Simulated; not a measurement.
In plane-wave PAW r²SCAN, V in the bcc (W type) structure (Im-3m) relaxes to a = 2.982 Å.

Electronic character: metallic (no gap). The magnetic state found is non-magnetic (starting moments vanished).

An equation-of-state fit gives a bulk modulus of 192 GPa. The relaxed-ion elastic constants in GPa are C11 = 279, C12 = 151, C44 = 16.1. The elastic constants imply a Debye temperature near 305 K.

Measured, for comparison: a (Å) 3.021 [static lattice; 0 K; as given in Daniel Mejia-Rodriguez, S. B. Trickey, Physical review. B. (2018), arXiv:1807.09216] against 2.982; B₀ (GPa) 161 [static lattice; 0 K; as given in H. Levämäki, M. P. J. Punkkinen, K. Kokko et al., Physical Review B (2014), arXiv:1402.3671] against 192; C11 (GPa) 232 [0 K or low temperature; 0 K; as given in Rui Wang, Xiaoxiao Ma, Linfeng Zhang et al., Physical Review Materials (2022), arXiv:2209.12322] against 279. The calculation is for a static lattice.

The cell was relaxed with r²SCAN under the symmetry of its start. The workflow began spin-polarised and lost its moments. As this level gives no gap, shear constants depend on the k-mesh and smearing (Fermi–Dirac, 0.1 eV here). On the denser mesh and wider smearing of the elastic run this cell carries a stress of 0.4 GPa.

Potentials: the later of the program's two PAW sets.
